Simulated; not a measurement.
**Question.** SnS in space group Pnma (No. 62; Sn on 4c, S on 4c) is relaxed with LDA (plane waves, PAW). What lattice parameters of the conventional cell result?

**Answer.** a = 10.987 Å, b = 3.952 Å, c = 4.187 Å.

**Question.** Give the free coordinates with the occupied sites.

**Answer.** In one choice of origin and axes:

| atom | site | symmetry | x | y | z |
|---|---|---|---|---|---|
| Sn | 4c | .m. | 0.1180 | 0.2500 | 0.1098 |
| S | 4c | .m. | 0.3539 | 0.2500 | 0.0263 |

**Question.** Is it a metal or does it have a gap at this level?

**Answer.** A gap of 0.51 eV, indirect.

Measured, for comparison: gap (eV) 1.08 [compiled measured gap; temperature not stated; as given in Manish Kothakonda, Aaron D. Kaplan, Eric B. Isaacs et al., ACS Materials Au (2022), arXiv:2208.02841] against 0.51 (no spin–orbit coupling). The calculation is for a static lattice.

The cell was relaxed with LDA under the symmetry of its start; of distortions, only those at the zone centre were tested. A crystal of weakly bound layers computed without a dispersion correction: the cell and the soft elastic constants depend strongly on that. Scalar-relativistic: spin–orbit coupling is off unless named, which matters more the heavier the elements.

Potentials: the earlier of the program's two PAW sets. The files were generated under PBE; for other functionals the program regenerates the frozen cores, and for LDA and PBEsol the local potential too.
